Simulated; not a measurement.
For 2H MoSe₂, PBEsol (plane waves, PAW) gives:

```
Item                                   Result
-----------------------------  --------------
lattice parameter a                   3.269 Å
c axis length                        13.121 Å
band gap at the measured cell         0.79 eV
formation enthalpy             -0.719 eV/atom
```

### Question
What does HSE06 (PAW) give for the same quantities?

### Answer

- lattice constant a: 3.282 Å (goes up by 0.4 %)
- lattice parameter c: 14.597 Å (increases by 11 %)
- band gap at the measured cell: 1.31 eV (increases by 0.52 eV)
- formation enthalpy: -0.761 eV/atom (moves by -0.042 eV/atom)

For comparison: lattice constant a 3.289 Å (measured, 300 K, not corrected to a static lattice; as tabulated in arXiv:1605.07067); lattice parameter c 12.927 Å (measured, 300 K, no zero-point or thermal correction; as tabulated in arXiv:1605.07067); band gap 1.09 eV (measured, room temperature, not corrected to a static lattice, bulk 2H; as tabulated in Bastos et al. (2019), arXiv:1903.08112).

Changes are worked out from the printed values.

Unless a cell is named, each level is at its own relaxed cell (PBEsol 20.24, HSE06 22.69 Å³/atom).

Spin–orbit coupling is included only where a level's name says +SOC; with heavier elements it mostly lowers gaps and can invert bands. Density-functional gaps are differences of (generalised) Kohn–Sham levels.

The crystal itself was run without spin with PBEsol, HSE06; a magnetic state was not tried in these runs.

Caveats: the cell comes from a level without a dispersion term, which matters for the spacing of layers, chains or molecules (PBEsol, HSE06). The program's density-functional and Hartree–Fock values are scalar-relativistic unless marked +SOC, with PAW data made under PBE.
